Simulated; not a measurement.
AlNi (CsCl type): measured values beside static-lattice DFT from the program (plane waves, PAW), each functional on its own relaxed cell.

Basis and source of the measured values:
- a, V: static lattice; 0 K; as given in H. Levämäki, M. P. J. Punkkinen, K. Kokko et al., Physical Review B (2014), arXiv:1402.3671
- B₀: room temperature; as given in arXiv:1910.09660
- ΔH_f: room temperature; 298 K; as given in Amanda Wang, Ryan Kingsbury, Matthew McDermott et al., Scientific Reports (2021), doi:10.1038/s41598-021-94550-5

```tsv
quantity	measured	LDA	PBE	PBEsol	r²SCAN
a (Å)	___	2.833	2.893	2.862	2.863
V (Å³/atom)	___	11.36	12.11	11.73	11.74
B₀ (GPa)	___	186	159	173	176
ΔH_f (eV/atom)	___	-0.70	-0.65	-0.67	-0.68
```

### Question
Fill in the missing entries.

### Answer

- a (Å), measured: 2.882
- V (Å³/atom), measured: 11.97
- B₀ (GPa), measured: 156
- ΔH_f (eV/atom), measured: -0.64

Errors where the measurement is reduced to the static lattice: a: LDA -1.7 %, PBE 0.4 %, PBEsol -0.7 %, r²SCAN -0.6 %; V: LDA -5.1 %, PBE 1.2 %, PBEsol -2.0 %, r²SCAN -1.9 %.

Where the basis is not the static lattice, differences also hold thermal and zero-point effects, which the calculations leave out.

Began spin-polarised and lost the moments: AlNi, CsCl type with PBE. All cells were relaxed under the symmetry of their starts (and spin orders); stability against distortions was not tested throughout. Rows with no word on spin ran without spin polarisation.

Potentials: the later of the program's two PAW sets.

The program is a plane-wave DFT code.

Formation energies count from the lowest solids of the elements computed at the same level, not from gases.
